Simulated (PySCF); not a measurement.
PySCF input (TPSS/def2-TZVPD):

```python
from pyscf import gto, scf, dft

mol = gto.M(
    atom='''
    N    -1.17990933   -0.14325443   -0.00489813
    N    -0.09167394    0.33877156    0.01039406
    O     1.11263537   -0.17107749   -0.00480894
    ''',
    basis='def2-tzvpd',
    charge=-1,
    spin=1,
    verbose=4,
)

mf = dft.UKS(mol, xc='tpss').density_fit(auxbasis='def2-universal-jkfit')
mf.grids.level = 3
mf.conv_tol = 1e-9
mf.max_cycle = 100
mf.max_memory = 1500
mf.kernel()
if not mf.converged:
    mf = mf.newton()
    mf.kernel(mf.make_rdm1())
for _ in range(2):
    mo, _, stable, _ = mf.stability(return_status=True)
    if stable:
        break
    mf.kernel(mf.make_rdm1(mo, mf.mo_occ))
mf.analyze()
```

Output:

```
PySCF version 2.14.0

[INPUT] verbose = 4
[INPUT] num. atoms = 3
[INPUT] num. electrons = 23
[INPUT] charge = -1
[INPUT] spin (= nelec alpha-beta = 2S) = 1
[INPUT] symmetry False subgroup None
[INPUT] Mole.unit = angstrom
[INPUT] Symbol           X                Y                Z      unit          X                Y                Z       unit  Magmom
[INPUT]  1 N     -1.179909330000  -0.143254430000  -0.004898130000 AA   -2.229705485519  -0.270711638831  -0.009256124223 Bohr   0.0
[INPUT]  2 N     -0.091673940000   0.338771560000   0.010394060000 AA   -0.173238639360   0.640185467192   0.019641926722 Bohr   0.0
[INPUT]  3 O      1.112635370000  -0.171077490000  -0.004808940000 AA    2.102576125804  -0.323289602178  -0.009087579549 Bohr   0.0

nuclear repulsion = 57.3672907871817
number of shells = 40
number of NR pGTOs = 159
number of NR cGTOs = 114
basis = def2-tzvpd
ecp = {}

******** <class 'pyscf.df.df_jk.DFUKS'> ********
method = DFUKS
initial guess = minao
damping factor = 0
level_shift factor = 0
DIIS = <class 'pyscf.scf.diis.CDIIS'>
diis_start_cycle = 1
diis_space = 8
diis_damp = 0
SCF conv_tol = 1e-09
SCF conv_tol_grad = None
SCF max_cycles = 100
direct_scf = False
number electrons alpha = 12  beta = 11
XC library pyscf.dft.libxc version 7.1.2
    S. Lehtola, C. Steigemann, M. J. T. Oliveira, and M. A. L. Marques,  SoftwareX 7, 1–5 (2018)
XC functionals = tpss
    J. Tao, J. P. Perdew, V. N. Staroverov, and G. E. Scuseria,  Phys. Rev. Lett. 91, 146401 (2003)
    J. P. Perdew, J. Tao, V. N. Staroverov, and G. E. Scuseria,  J. Chem. Phys. 120, 6898 (2004)
    J. Tao, J. P. Perdew, V. N. Staroverov, and G. E. Scuseria,  Phys. Rev. Lett. 91, 146401 (2003)
    J. P. Perdew, J. Tao, V. N. Staroverov, and G. E. Scuseria,  J. Chem. Phys. 120, 6898 (2004)
radial grids:
    Treutler-Ahlrichs [JCP 102, 346 (1995); DOI:10.1063/1.469408] (M4) radial grids

becke partition: Becke, JCP 88, 2547 (1988); DOI:10.1063/1.454033
pruning grids: <function nwchem_prune>
grids dens level: 3
symmetrized grids: False
atomic radii adjust function: <function treutler_atomic_radii_adjust>
small_rho_cutoff = 0
Set gradient conv threshold to 3.16228e-05
tot grids = 41888
init E= -185.043381655466
  alpha nocc = 12  HOMO = -0.166181161669883  LUMO = -0.0629375117066147
  beta  nocc = 11  HOMO = -0.306603273838224  LUMO = -0.166181161669883

WARN: HOMO -0.166181161669883 >= LUMO -0.166181161669883

cycle= 1 E= -184.62116972741  delta_E= 0.422  |g|= 0.619  |ddm|=  1.2
[...]
  beta  nocc = 11  HOMO = 0.0285672821893094  LUMO = 0.136185964374413
  HOMO = 0.0838813895328  LUMO = 0.136185964374  gap/eV = 1.42328
Extra cycle  E= -184.771669913079  delta_E= 1.46e-11  |g|= 1.48e-05  |ddm|= 2.59e-05
converged SCF energy = -184.771669913079  <S^2> = 0.75371276  2S+1 = 2.0037093
uhf_internal: lowest eigs of H = [0.18332535 0.19194154 0.21668268]
<class 'pyscf.df.df_jk.DFUKS'> wavefunction is stable in the internal stability analysis
**** SCF Summaries ****
Total Energy =                        -184.771669913078995
Nuclear Repulsion Energy =              57.367290787181744
One-electron Energy =                 -371.684857079675453
Two-electron Energy =                  129.545896379414700
Two-electron Coulomb Energy =          152.091690649381604
DFT Exchange-Correlation Energy =      -22.545794269966908
HOMO-LUMO gap [eV] =                     1.423279976625972
**** MO energy ****
                             alpha | beta                alpha | beta
MO #1   energy= -18.6476672574464  | -18.6420935665075  occ= 1 | 1
MO #2   energy= -13.9744443717848  | -13.9689599481774  occ= 1 | 1
MO #3   energy= -13.8798889859227  | -13.8690126218645  occ= 1 | 1
MO #4   energy= -0.793596038581263 | -0.781439909530171 occ= 1 | 1
MO #5   energy= -0.637240381029066 | -0.621760882741633 occ= 1 | 1
MO #6   energy= -0.271098947384061 | -0.250478720446218 occ= 1 | 1
MO #7   energy= -0.180742590875322 | -0.165161933271478 occ= 1 | 1
MO #8   energy= -0.171943852593351 | -0.153088964232556 occ= 1 | 1
MO #9   energy= -0.144941261698539 | -0.127334883374456 occ= 1 | 1
MO #10  energy= -0.000309263386895037 | 0.00563572955825378 occ= 1 | 1
MO #11  energy= 0.00773625701041847 | 0.0285672821893094 occ= 1 | 1
MO #12  energy= 0.0838813895328414 | 0.136185964374413  occ= 1 | 0
MO #13  energy= 0.193349049041149  | 0.20289204138139   occ= 0 | 0
MO #14  energy= 0.196928862235595  | 0.205475014591764  occ= 0 | 0
MO #15  energy= 0.224596697169793  | 0.229284178129376  occ= 0 | 0
MO #16  energy= 0.231956852245748  | 0.23653702017014   occ= 0 | 0
MO #17  energy= 0.232499004957202  | 0.238921930592485  occ= 0 | 0
MO #18  energy= 0.274041525043249  | 0.278887795222732  occ= 0 | 0
MO #19  energy= 0.320910295244317  | 0.327352331753708  occ= 0 | 0
MO #20  energy= 0.40265848049215   | 0.413436423967283  occ= 0 | 0
MO #21  energy= 0.45724287877206   | 0.461475730197939  occ= 0 | 0
MO #22  energy= 0.459484539079584  | 0.463111807272645  occ= 0 | 0
MO #23  energy= 0.462552884872393  | 0.465732258961999  occ= 0 | 0
MO #24  energy= 0.476585010807497  | 0.483203193875069  occ= 0 | 0
MO #25  energy= 0.496854538766291  | 0.508035528133145  occ= 0 | 0
MO #26  energy= 0.546773434246586  | 0.550775313628884  occ= 0 | 0
MO #27  energy= 0.555889286903621  | 0.560440411469637  occ= 0 | 0
MO #28  energy= 0.566133008458141  | 0.574300203095849  occ= 0 | 0
MO #29  energy= 0.580845856008764  | 0.582908963347599  occ= 0 | 0
MO #30  energy= 0.592198638866671  | 0.599643600875024  occ= 0 | 0
MO #31  energy= 0.630677461477293  | 0.635203323885515  occ= 0 | 0
MO #32  energy= 0.64910564155689   | 0.656378143006851  occ= 0 | 0
MO #33  energy= 0.661595640958028  | 0.6663371161721    occ= 0 | 0
MO #34  energy= 0.669013744531433  | 0.678618339315966  occ= 0 | 0
MO #35  energy= 0.692323639164055  | 0.69621380270795   occ= 0 | 0
MO #36  energy= 0.706323867140576  | 0.714171201373822  occ= 0 | 0
MO #37  energy= 0.720989736970241  | 0.732824596188197  occ= 0 | 0
MO #38  energy= 0.74937951612177   | 0.750284228995723  occ= 0 | 0
MO #39  energy= 0.790382169124965  | 0.80482711605169   occ= 0 | 0
MO #40  energy= 0.850405184856065  | 0.860793639512842  occ= 0 | 0
MO #41  energy= 0.945921994779853  | 0.95929314594662   occ= 0 | 0
MO #42  energy= 0.955743158253594  | 0.961272599718186  occ= 0 | 0
MO #43  energy= 0.994383365130432  | 1.00664734588239   occ= 0 | 0
MO #44  energy= 1.08901865058609   | 1.09563474467596   occ= 0 | 0
MO #45  energy= 1.09854569464281   | 1.10066815038268   occ= 0 | 0
MO #46  energy= 1.1408284062719    | 1.14825848370349   occ= 0 | 0
MO #47  energy= 1.20678586081596   | 1.21658201334585   occ= 0 | 0
MO #48  energy= 1.31924156107644   | 1.33262990066979   occ= 0 | 0
MO #49  energy= 1.33795565184326   | 1.34932160710479   occ= 0 | 0
MO #50  energy= 1.41277320701448   | 1.41985118323796   occ= 0 | 0
MO #51  energy= 1.41544080694696   | 1.4213878610667    occ= 0 | 0
MO #52  energy= 1.52591861205498   | 1.54983965163937   occ= 0 | 0
MO #53  energy= 1.61619855420852   | 1.63486397956407   occ= 0 | 0
MO #54  energy= 1.69578995877743   | 1.70875938937961   occ= 0 | 0
MO #55  energy= 1.72398752481763   | 1.73612326223191   occ= 0 | 0
MO #56  energy= 1.79009505575765   | 1.79684162008308   occ= 0 | 0
MO #57  energy= 1.9320038755853    | 1.94079042949674   occ= 0 | 0
MO #58  energy= 2.01243133261389   | 2.01841616842081   occ= 0 | 0
MO #59  energy= 2.04365671102923   | 2.0601307317009    occ= 0 | 0
MO #60  energy= 2.11520011441846   | 2.12884318580644   occ= 0 | 0
MO #61  energy= 2.16947343724957   | 2.17973591354976   occ= 0 | 0
MO #62  energy= 2.3571750890255    | 2.37299605289259   occ= 0 | 0
MO #63  energy= 2.36311122673915   | 2.38511485428284   occ= 0 | 0
MO #64  energy= 2.37976779475383   | 2.39273435962072   occ= 0 | 0
MO #65  energy= 2.43397832388317   | 2.45275381374302   occ= 0 | 0
MO #66  energy= 2.60042068754711   | 2.62127905838943   occ= 0 | 0
MO #67  energy= 2.73841334781521   | 2.74977739159343   occ= 0 | 0
MO #68  energy= 2.77086696475411   | 2.79945604269769   occ= 0 | 0
MO #69  energy= 2.85768681006918   | 2.87131961295184   occ= 0 | 0
MO #70  energy= 2.98656743506697   | 2.99845234368757   occ= 0 | 0
MO #71  energy= 3.15167404284442   | 3.15810047563076   occ= 0 | 0
MO #72  energy= 3.30601417919782   | 3.32021561549354   occ= 0 | 0
MO #73  energy= 3.39813535768799   | 3.41122872287165   occ= 0 | 0
MO #74  energy= 3.47193511627506   | 3.48162924772705   occ= 0 | 0
MO #75  energy= 3.76945901041091   | 3.78704726800087   occ= 0 | 0
MO #76  energy= 3.81925134809384   | 3.83463478543921   occ= 0 | 0
MO #77  energy= 3.88396424985805   | 3.90086689869138   occ= 0 | 0
MO #78  energy= 3.93523264916148   | 3.95384503385597   occ= 0 | 0
MO #79  energy= 4.04381685394087   | 4.06508473574282   occ= 0 | 0
MO #80  energy= 4.08512214076939   | 4.10282346450464   occ= 0 | 0
MO #81  energy= 4.23773692400197   | 4.26413827331979   occ= 0 | 0
MO #82  energy= 4.3139957941462    | 4.3330933360128    occ= 0 | 0
MO #83  energy= 4.32031729385048   | 4.34101057062478   occ= 0 | 0
MO #84  energy= 4.66268616259898   | 4.69191477873791   occ= 0 | 0
MO #85  energy= 4.70088963254937   | 4.7243449538329    occ= 0 | 0
MO #86  energy= 4.77228455421463   | 4.79303956972442   occ= 0 | 0
MO #87  energy= 4.77288190741829   | 4.79650337740897   occ= 0 | 0
MO #88  energy= 4.81585507520471   | 4.84100859807669   occ= 0 | 0
MO #89  energy= 4.90130692346965   | 4.93614177906289   occ= 0 | 0
MO #90  energy= 4.96778569188899   | 4.99827237383793   occ= 0 | 0
MO #91  energy= 4.99725466197491   | 5.01632142565231   occ= 0 | 0
MO #92  energy= 5.04404078530446   | 5.06647716958738   occ= 0 | 0
MO #93  energy= 5.15699779647558   | 5.17563831388774   occ= 0 | 0
MO #94  energy= 5.22510582254267   | 5.25928951606669   occ= 0 | 0
MO #95  energy= 5.32715277947334   | 5.34490892997923   occ= 0 | 0
MO #96  energy= 5.4037801517611    | 5.41309862968116   occ= 0 | 0
MO #97  energy= 5.41177443639158   | 5.42155557260695   occ= 0 | 0
MO #98  energy= 5.60756245992121   | 5.61906577100593   occ= 0 | 0
MO #99  energy= 5.60986408850528   | 5.62347071011211   occ= 0 | 0
MO #100 energy= 5.85570618241726   | 5.87531507182656   occ= 0 | 0
MO #101 energy= 6.21645141331985   | 6.23217869628442   occ= 0 | 0
MO #102 energy= 6.21647680116064   | 6.2389514459632    occ= 0 | 0
MO #103 energy= 6.49971152670747   | 6.52071929398909   occ= 0 | 0
MO #104 energy= 6.57476423156109   | 6.59210349966887   occ= 0 | 0
[...]
```
